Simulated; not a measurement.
Results of revPBE (PAW) for rock-salt CsF.

Run with plane-wave cutoff 520 eV, 10×10×10 k mesh, Fermi–Dirac smearing 0.01 eV, scalar-relativistic PAW data made under PBE.

Response to compression and expansion:

```json
[
 {"V (Å³/atom)": "29.154", "P (GPa)": "1.14", "direct gap at Γ (eV)": "5.741", "smallest gap on the k mesh (eV)": "5.489"},
 {"V (Å³/atom)": "29.774", "P (GPa)": "0.71", "direct gap at Γ (eV)": "5.643", "smallest gap on the k mesh (eV)": "5.416"},
 {"V (Å³/atom)": "30.394", "P (GPa)": "0.34", "direct gap at Γ (eV)": "5.549", "smallest gap on the k mesh (eV)": "5.345"},
 {"V (Å³/atom)": "31.015", "P (GPa)": "0.00", "direct gap at Γ (eV)": "5.459", "smallest gap on the k mesh (eV)": "5.276"},
 {"V (Å³/atom)": "31.635", "P (GPa)": "-0.30", "direct gap at Γ (eV)": "5.372", "smallest gap on the k mesh (eV)": "5.208"},
 {"V (Å³/atom)": "32.255", "P (GPa)": "-0.56", "direct gap at Γ (eV)": "5.289", "smallest gap on the k mesh (eV)": "5.143"},
 {"V (Å³/atom)": "32.876", "P (GPa)": "-0.80", "direct gap at Γ (eV)": "5.208", "smallest gap on the k mesh (eV)": "5.079"}
]
```

The fundamental gap (5.28 eV at the equilibrium volume, with added k points) lies elsewhere than Γ–Γ.

Measured, for comparison: band gap 9.9 eV (temperature not stated, no zero-point or thermal correction, sources range from 9.90 to 10.00; as tabulated in Aguado et al. (1998), arXiv:cond-mat/9809176).

Note: the cell is over a tenth larger than the published one (another phase or state, or a fault of the published cell, is possible).

Spin–orbit coupling is not included.

The program is a code for electronic structure.
